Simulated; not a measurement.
**AlBH (doublet): correlated methods under varied settings at scale of all distances = 1.104**

What do other methods and options give for AlBH (doublet) at this geometry, and how long do they take?

The runs use an electronic-structure code, Gaussian basis; the settings change from run to run.

10 further runs of the same task are left out: 6 that didn't finish, 4 set aside as unsound or not needed.

**1. What is computed**

The geometry derives from a PBE0/def2-TZVP stationary point (not a proven minimum). All distances are scaled together.

3 atoms, charge 0, spin multiplicity 2.

Atoms are counted from 1 here; the program's logs count them from 0.

Bond lengths: B1–Al2 2.341 Å, B1–H3 1.321 Å. Angles: Al2–B1–H3 167.9°.

**2. CCSD on ROHF/6-31G**

File in.yaml:

```yaml
crystal:
  periodic: [false, false, false]
  atoms:
    - {symbol: B, position_ang: [0.000000, -0.101548, 0.347028]}
    - {symbol: Al, position_ang: [0.000000, -0.036820, -1.992762]}
    - {symbol: H, position_ang: [0.000000, 0.138368, 1.645735]}
basis:
  gaussian: {orbitals: 6-31G}
magnetization: {spin_polarized: false, initial_magnetization: 1}
hamiltonian: {pseudopotentials: {relativity: scalar}}
correlation: {method: ccsd, electrons: outside_noble_gas}
```

Command:

```bash
$ dft run in.yaml --threads 1 --pin off --events-out ev --progress --plain --max-ram 2393MiB
```

Output (excerpt; [...] marks lines left out):

```text
Functional definition: HF
  name "HF"
  cite "Fock, Z. Phys. 61, 126 (1930) doi:10.1007/BF01340294"
  parent pbe
[...]
296 factors; integrals over basis functions are off by at most 3.0e-4 eV
[...]
mean field -7276.91865223 eV, -267.4218279968 hartree, gradient 3.7e-6 eV, S^2 0.750000; 13 other end points of the search recorded, 0 dependent functions left out
[...]
determinant -7276.91865223 eV, -267.4218279968 hartree, with singles and doubles -7279.48064202 eV, -267.5159793852 hartree
determinant -7276.89340467 eV, -267.4209001661 hartree, with singles and doubles -7279.47157209 eV, -267.5156460711 hartree
determinant -7274.47522565 eV, -267.3320337264 hartree, with singles and doubles -7277.79167146 eV, -267.4539108618 hartree
determinant -7274.47496632 eV, -267.3320241962 hartree, with singles and doubles -7277.78707974 eV, -267.4537421191 hartree
determinant -7273.89692396 eV, -267.3107815310 hartree, with singles and doubles -7276.79618337 eV, -267.4173273492 hartree
determinant -7273.81591766 eV, -267.3078046046 hartree, with singles and doubles -7276.71929390 eV, -267.4145017135 hartree
determinant -7276.91865223 eV, -267.4218279968 hartree, with singles and doubles -7279.48069382 eV, -267.5159812887 hartree
determinant -7276.89340467 eV, -267.4209001661 hartree, with singles and doubles -7279.47101611 eV, -267.5156256394 hartree
6 core orbitals not correlated: weight in the atoms' cores, before any rotation towards them, 1.000 or more for the frozen orbitals, at most 0.000 for the correlated occupied ones
reference -7276.91865223 eV, -267.4218279968 hartree; 4, 3 occupied and 14, 15 virtual orbitals, 296 factors
second order -1.73039912 eV of doubles, -0.02131381 eV of singles
cycle   1  -2.56204559 eV  change   -4.0e-6 eV  update   4.0e-6
Total energy: -7279.48069782 eV, -267.5159814356 hartree
Relativity: scalar
```

It took 0.81 s on 1 thread of Intel Xeon 6975P-C, shared host.

From the report: correlation -2.5620 eV; T1 0.032; largest double amplitude 0.09.

**3. BCCD(T)/6-31G**

File in.yaml:

```yaml
crystal:
  periodic: [false, false, false]
  atoms:
    - {symbol: B, position_ang: [0.000000, -0.101548, 0.347028]}
    - {symbol: Al, position_ang: [0.000000, -0.036820, -1.992762]}
    - {symbol: H, position_ang: [0.000000, 0.138368, 1.645735]}
basis:
  gaussian: {orbitals: 6-31G}
magnetization: {spin_polarized: true, initial_magnetization: 1}
hamiltonian: {xc: {name: B3LYP}}
correlation: {method: bccd_t, electrons: all}
output: {forces: true}
```

Launched as before.

Output (excerpt; [...] marks lines left out):

```text
Functional definition: B3LYP
  name "B3LYP"
  cite "Stephens, Devlin, Chabalowski & Frisch, J. Phys. Chem. 98, 11623 (1994) doi:10.1021/j100096a001"
  cite "Becke, Phys. Rev. A 38, 3098 (1988) doi:10.1103/PhysRevA.38.3098"
  cite "Lee, Yang & Parr, Phys. Rev. B 37, 785 (1988) doi:10.1103/PhysRevB.37.785"
  cite "Vosko, Wilk & Nusair, Can. J. Phys. 58, 1200 (1980) doi:10.1139/p80-159"
[...]
296 factors; integrals over basis functions are off by at most 3.0e-4 eV
[...]
mean field -7285.16894772 eV, -267.7250207639 hartree, gradient 2.6e-6 eV, S^2 0.755069; 7 other end points of the search recorded, 0 dependent functions left out
reference -7265.74208398 eV, -267.0110966895 hartree; 10, 9 occupied and 14, 15 virtual orbitals, 296 factors
second order -2.02072761 eV of doubles, -0.17373703 eV of singles
cycle   1  -2.62222364 eV  change   -4.3e-1 eV  update   7.3e-2
[...]
cycle   6  -2.88732312 eV  change   -1.1e-9 eV  update   2.5e-9
perturbative correction -0.06852957 eV, -0.0025184154 hartree
[...]
Total energy: -7268.69793667 eV, -267.1197222723 hartree
Atom 0 at     0.000000    -0.101548     0.347028 Å, force    -0.000000     0.321114     1.094674 eV/Å
Atom 1 at     0.000000    -0.036820    -1.992762 Å, force     0.000000    -0.012571     0.620278 eV/Å
Atom 2 at     0.000000     0.138368     1.645735 Å, force     0.000000    -0.308543    -1.714952 eV/Å
Dipole moment:     0.000000     0.028825     0.018400 e Å
```

Wall time 4.5 s (1 thread of Intel Xeon 6975P-C, shared host).

From the report: ⟨S²⟩ of the determinant 0.755 (pure doublet: 0.75); correlation -2.9559 eV; largest double amplitude 0.09.

**4. CASSCF(3,10)/cc-pVDZ**

File in.yaml:

```yaml
crystal:
  periodic: [false, false, false]
  atoms:
    - {symbol: B, position_ang: [0.000000, -0.101548, 0.347028]}
    - {symbol: Al, position_ang: [0.000000, -0.036820, -1.992762]}
    - {symbol: H, position_ang: [0.000000, 0.138368, 1.645735]}
basis:
  gaussian: {orbitals: cc-pVDZ}
magnetization: {spin_polarized: false, initial_magnetization: 1}
correlation: {active_space: {window: {electrons: 3, orbitals: 10}}}
accuracy: high
```

Launched as before.

Output:

```text
Functional definition: HF
  name "HF"
  cite "Fock, Z. Phys. 61, 126 (1930) doi:10.1007/BF01340294"
  parent pbe
  exchange = exact_x
  correlation = 0
720 factors; integrals over basis functions are off by at most 3.7e-9 eV
mean field evaluation 1: about -7266.1354 eV, gradient 8.1e0 eV
mean field evaluation 2: about -7266.1440 eV, gradient 8.1e0 eV
mean field evaluation 4: about -7266.8530 eV, gradient 1.0e0 eV
mean field evaluation 8: about -7266.8794 eV, gradient 2.1e-1 eV
mean field evaluation 16: about -7266.8805 eV, gradient 2.6e-8 eV
mean field evaluation 32: about -7266.9012 eV, gradient 4.3e-4 eV
mean field evaluation 64: about -7266.8805 eV, gradient 4.0e-4 eV
mean field evaluation 96: about -7266.8926 eV, gradient 7.7e-2 eV
mean field evaluation 128: about -7266.8794 eV, gradient 1.2e-1 eV
mean field -7266.90115640 eV, -267.0536918152 hartree, gradient 3.2e-8 eV, S^2 0.750000; 9 other end points of the search recorded, 0 dependent functions left out
reference -7266.90115640 eV, -267.0536918152 hartree; 10, 9 occupied and 27, 28 virtual orbitals, 720 factors
state -7268.17468546 eV, -267.1004931449 hartree
Total energy: -7268.17468546 eV, -267.1004931449 hartree
```

It took 9 s on 1 thread of Intel Xeon 6975P-C, shared host.

From the report: 450 determinants; active occupations 1.92, 0.99, 0.03, 0.02, 0.01, 0.01, 0.00, 0.00, 0.00, 0.00.

**5. CCSD on UHF/def2-SVPD**

File in.yaml:

```yaml
crystal:
  periodic: [false, false, false]
  atoms:
    - {symbol: B, position_ang: [0.000000, -0.101548, 0.347028]}
    - {symbol: Al, position_ang: [0.000000, -0.036820, -1.992762]}
    - {symbol: H, position_ang: [0.000000, 0.138368, 1.645735]}
basis:
  gaussian: {orbitals: def2-SVPD}
magnetization: {spin_polarized: true, initial_magnetization: 1}
correlation: {method: ccsd, electrons: all}
accuracy: high
output: {forces: true}
```

Launched as before.

Output (excerpt; [...] marks lines left out):

```text
Functional definition: HF
  name "HF"
  cite "Fock, Z. Phys. 61, 126 (1930) doi:10.1007/BF01340294"
  parent pbe
[...]
910 factors; integrals over basis functions are off by at most 3.7e-9 eV
[...]
mean field -7264.21592795 eV, -266.9550114897 hartree, gradient 4.9e-8 eV, S^2 1.056574; 36 other end points of the search recorded, 0 dependent functions left out
determinant -7264.21592795 eV, -266.9550114897 hartree, with singles and doubles -7268.24070725 eV, -267.1029194008 hartree
determinant -7264.19907374 eV, -266.9543921089 hartree, with singles and doubles -7268.22489253 eV, -267.1023382206 hartree
determinant -7264.15176192 eV, -266.9526534318 hartree, with singles and doubles -7268.26062730 eV, -267.1036514492 hartree
determinant -7262.89737615 eV, -266.9065556050 hartree, with singles and doubles -7266.72927079 eV, -267.0473751354 hartree
[...]
determinant -7264.19185553 eV, -266.9541268448 hartree, with singles and doubles -7268.26863674 eV, -267.1039457909 hartree
determinant -7264.19185553 eV, -266.9541268448 hartree, with singles and doubles -7268.25274120 eV, -267.1033616403 hartree
reference -7264.19185553 eV, -266.9541268448 hartree; 10, 9 occupied and 42, 43 virtual orbitals, 910 factors
second order -3.09091050 eV of doubles, -0.00000000 eV of singles
cycle   1  -4.06088479 eV  change    8.7e-7 eV  update   4.9e-6
[...]
cycle  27  -4.06088163 eV  change   -1.1e-9 eV  update   2.0e-9
[...]
Total energy: -7268.25273716 eV, -267.1033614921 hartree
Atom 0 at     0.000000    -0.101548     0.347028 Å, force    -0.000000     0.431187     0.819596 eV/Å
Atom 1 at     0.000000    -0.036820    -1.992762 Å, force     0.000000    -0.043931     1.161657 eV/Å
Atom 2 at     0.000000     0.138368     1.645735 Å, force     0.000000    -0.387256    -1.981253 eV/Å
Dipole moment:     0.000000     0.034805    -0.067597 e Å
```

It took 61 s on 1 thread of Intel Xeon 6975P-C, shared host; peak memory 0.38 GiB.

From the report: ⟨S²⟩ of the determinant 0.838 (pure doublet: 0.75); correlation -4.0609 eV; T1 0.026; largest double amplitude 0.08.

**6. CCSDT(Q)/B on UHF/6-31G***

Changes to in.yaml since step 5:

```diff
@@ -7,6 +7,6 @@
 basis:
-  gaussian: {orbitals: def2-SVPD}
+  gaussian: {orbitals: "6-31G*"}
 magnetization: {spin_polarized: true, initial_magnetization: 1}
-correlation: {method: ccsd, electrons: all}
-accuracy: high
+correlation: {method: ccsdt_q_b, electrons: outside_noble_gas, diis_vectors: 12}
+scf: {omitted_lower_state_checks: [cluster_reference]}
 output: {forces: true}
```

Launched as before.

Output (excerpt; [...] marks lines left out):

```text
Functional definition: HF
  name "HF"
  cite "Fock, Z. Phys. 61, 126 (1930) doi:10.1007/BF01340294"
  parent pbe
[...]
591 factors; integrals over basis functions are off by at most 2.3e-7 eV
[...]
mean field -7266.41942652 eV, -267.0359885686 hartree, gradient 8.1e-8 eV, S^2 1.005527; 17 other end points of the search recorded, 0 dependent functions left out
6 core orbitals not correlated: weight in the atoms' cores, before any rotation towards them, 1.000 or more for the frozen orbitals, at most 0.000 for the correlated occupied ones
reference -7266.41942652 eV, -267.0359885686 hartree; 4, 3 occupied and 26, 27 virtual orbitals, 591 factors
second order -2.41675852 eV of doubles, -0.00000000 eV of singles
cycle   1  -2.94765464 eV  change   -5.3e-1 eV  update   8.8e-2
[...]
cycle  19  -3.54992165 eV  change   -2.9e-9 eV  update   1.1e-8
perturbative correction -0.00592674 eV, -0.0002178037 hartree
[...]
Total energy: -7269.97527491 eV, -267.1666635867 hartree
Atom 0 at     0.000000    -0.101548     0.347028 Å, force     0.000000     0.373918     0.792756 eV/Å
Atom 1 at     0.000000    -0.036820    -1.992762 Å, force    -0.000000    -0.024225     1.183151 eV/Å
Atom 2 at     0.000000     0.138368     1.645735 Å, force     0.000000    -0.349693    -1.975907 eV/Å
Dipole moment:    -0.001620     0.027180     0.051705 e Å
Checks for a lower state left out: cluster_reference
```

Wall time 84 s (1 thread of Intel Xeon 6975P-C, shared host); peak memory 0.52 GiB.

From the report: ⟨S²⟩ of the determinant 1.006 (pure doublet: 0.75); correlation -3.5558 eV; T1 0.102; largest double amplitude 0.09.

**7. The runs in one table**

| level | correlated | functions | energy (eV) | time |
| --- | --- | --- | --- | --- |
| CCSD on ROHF/6-31G (relativity set) | outside noble gas | 24 | -7279.4807 | 0.81 s |
| BCCD(T)/6-31G (on B3LYP orbitals) | all | 24 | -7268.6979 | 4.5 s |
| CASSCF(3,10)/cc-pVDZ |  | 37 | -7268.1747 | 9 s |
| CCSD on UHF/def2-SVPD | all | 52 | -7268.2527 | 61 s |
| CCSDT(Q)/B on UHF/6-31G* | outside noble gas | 36 | -7269.9753 | 84 s |

**8. Summary of results**

| quantity | value |
| --- | --- |
| runs | 5 |
| quickest | CCSD on ROHF/6-31G (relativity set), 0.81 s |
| slowest | CCSDT(Q)/B on UHF/6-31G*, 84 s |

Total energies in different bases, with other cores or another treatment of relativity can't be set against each other. CCSDT(Q)/B on UHF/6-31G* took 104 times as long as CCSD on ROHF/6-31G (relativity set); the jobs differ in more than the method.
